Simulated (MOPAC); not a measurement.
Input file for MOPAC: PM3 on SO, 2S+1 = 3, a point of a bond scan (R = 5.960 Å).

```
PM3 1SCF PRECISE CHARGE=0 UHF MS=1 THREADS=1
OS

S     -0.00000000 1    -0.00000000 1    -0.49664829 1
O      0.00000000 1     0.00000000 1     5.46313123 1
```

Program output:

```
*******************************************************************************
 **                                                                           **
 **                              MOPAC v23.2.5                                **
 **                                                                           **
 *******************************************************************************
 ** MOPAC's Digital Object Identifier: https://doi.org/10.5281/zenodo.6511958 **
 **                                                                           **
 ** Please cite the open-source release paper for use of this MOPAC version:  **
 ** J. E. Moussa and J. J. P. Stewart (2026)                                  **
 ** MOPAC: An open-source semiempirical molecular orbital program             **
 ** J. Open Source Softw., 11(119), 8025, https://doi.org/10.21105/joss.08025 **
 *******************************************************************************

                              PM3 CALCULATION RESULTS

 *******************************************************************************
 *  PM3        - The PM3 Hamiltonian to be used
 *  UHF        - UNRESTRICTED HARTREE-FOCK CALCULATION
 *
 *
 *
 *                 CHARGE ON SYSTEM = 0
 *
 *
 *
 *  MS=        - IN MECI, MAGNETIC COMPONENT OF SPIN =  1.0
 *  PRECISE    - TIGHTER CRITERIA TO BE USED
 *  1SCF       - DO 1 SCF AND THEN STOP
 *  THREADS=1  - MULTI-THREADING NOT USED
 *  T=         - A TIME OF 172800.0 SECONDS REQUESTED
 *  DUMP=N     - RESTART FILE WRITTEN EVERY 7200.0 SECONDS REQUESTED
 *******************************************************************************
PM3 1SCF PRECISE CHARGE=0 UHF MS=1 THREADS=1
 OS

   ATOM   CHEMICAL          X               Y               Z
  NUMBER   SYMBOL      (ANGSTROMS)     (ANGSTROMS)     (ANGSTROMS)

     1       S         -0.00000000  *  -0.00000000  *  -0.49664829  *
     2       O          0.00000000  *   0.00000000  *   5.46313123  *



          CARTESIAN COORDINATES

    NO.       ATOM           X           Y           Z

     1         S         -0.0000     -0.0000     -0.4966
     2         O          0.0000      0.0000      5.4631

  O: (PM3): J. J. P. STEWART, J. COMP. CHEM. 10, 209 (1989).
  S: (PM3): J. J. P. STEWART, J. COMP. CHEM. 10, 209 (1989).

           Empirical Formula: O S  =     2 atoms



      MOLECULAR POINT GROUP   :   C*v


          UHF CALCULATION, NO. OF ALPHA ELECTRONS =    7
                           NO. OF BETA  ELECTRONS =    5

 -------------------------------------------------------------------------------
 PM3 1SCF PRECISE CHARGE=0 UHF MS=1 THREADS=1
 OS



     1SCF WAS SPECIFIED, SO BFGS WAS NOT USED
     SCF FIELD WAS ACHIEVED


                              PM3 CALCULATION
                                                       MOPAC v23.2.5 Linux




          FINAL HEAT OF FORMATION =        169.12345 KCAL/MOL =     707.61253 KJ/MOL


          COSMO AREA              =         96.59 SQUARE ANGSTROMS
          COSMO VOLUME            =         64.59 CUBIC ANGSTROMS

          IONIZATION POTENTIAL    =          8.945424 EV
          ALPHA SOMO LUMO (EV)    =        -10.943 -2.872
          BETA  SOMO LUMO (EV)    =         -8.945 -2.872
          NO. OF ALPHA ELECTRONS  =          7
          NO. OF BETA  ELECTRONS  =          5
          MOLECULAR WEIGHT        =         48.0594         POINT GROUP:  C*v

          MOLECULAR DIMENSIONS (Angstroms)

            Atom       Atom       Distance
            O     2    S     1     5.95978
            O     2    S     1     0.00000
            S     1    O     2     0.00000


          SCF CALCULATIONS        =          1





   ATOM   CHEMICAL          X               Y               Z
  NUMBER   SYMBOL      (ANGSTROMS)     (ANGSTROMS)     (ANGSTROMS)

     1       S         -0.00000000  *  -0.00000000  *  -0.49664829  *
     2       O          0.00000000  *   0.00000000  *   5.46313123  *

                             CARTESIAN COORDINATES

   1    S       -0.000000000    -0.000000000    -0.496648290
   2    O        0.000000000     0.000000000     5.463131230


           Empirical Formula: O S  =     2 atoms



      MOLECULAR POINT GROUP   :   C*v


          ALPHA EIGENVALUES
 -29.95809 -25.90377 -13.40699 -13.40635 -12.94168 -12.94012 -10.94334  -2.87235


           BETA EIGENVALUES
 -29.95809 -17.82010 -13.40699 -13.40635  -8.94542  -2.87235  -1.97456  -1.97299


              NET ATOMIC CHARGES AND DIPOLE CONTRIBUTIONS

  ATOM NO.   TYPE          CHARGE      No. of ELECS.   s-Pop       p-Pop
    1          S          -0.000000        6.0000     2.00000     4.00000
    2          O           0.000000        6.0000     2.00000     4.00000
 DIPOLE           X         Y         Z       TOTAL
 POINT-CHG.     0.000     0.000     0.000     0.000
 HYBRID         0.000    -0.000     0.001     0.001
 SUM            0.000    -0.000     0.001     0.001


          ATOMIC ORBITAL ELECTRON POPULATIONS

     Atom    s        px        py        pz
    1  S   2.00000   1.00000   2.00000   1.00000
    2  O   2.00000   0.00000   2.00000   2.00000


                    (SZ)    =    1.000000
                    (S**2)  =    2.000000


          ATOMIC ORBITAL SPIN POPULATIONS

    Atom   Total    s     px     py     pz
         Atomic
    1  S  2.0000  0.000  1.000  0.000  1.000
    2  O  0.0000  0.000  0.000  0.000  0.000

 **********************
 *                    *
 * JOB ENDED NORMALLY *
 *                    *
 **********************




 == MOPAC DONE ==
```

The run finished.

Cost: about 0.010 core-seconds (a rough figure).
